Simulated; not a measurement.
With LDA (plane waves, PAW), Zn in the hcp (Mg type) structure (P6_3/mmc) relaxes to a = 2.550 Å, c = 4.863 Å.

Electronic character: metallic (no gap).

The relaxed-ion elastic constants in GPa are C11 = 239, C12 = 65.9, C13 = 63.3, C33 = 81.5, C44 = 37.2. The elastic constants imply a Debye temperature near 348 K.

Measured, for comparison: V (Å³/atom) 14.86 [static lattice; 0 K; as given in K. Lejaeghere, V. Van Speybroeck, G. Van Oost et al., Critical reviews in solid state and materials sciences (2013), arXiv:1204.2733] against 13.69; C11 (GPa) 177 [0 K or low temperature; 0 K; as given in Musanna Galib, Okan K. Orhan, Mauricio Ponga, The Journal of Physical Chemistry C (2023), arXiv:2209.08184] against 239; C12 (GPa) 34.8 [0 K or low temperature; 0 K; as given in Musanna Galib, Okan K. Orhan, Mauricio Ponga, The Journal of Physical Chemistry C (2023), arXiv:2209.08184] against 65.9. The calculation is for a static lattice.

The cell was relaxed with LDA under the symmetry of its start. As this level gives no gap, shear constants depend on the k-mesh and smearing (Fermi–Dirac, 0.1 eV here). Axis ratios of metals converge slowly with the k-mesh, so a and c are less sure than the volume. On the denser mesh and wider smearing of the elastic run this cell carries a stress of 0.7 GPa.

Potentials: the later of the program's two PAW sets.
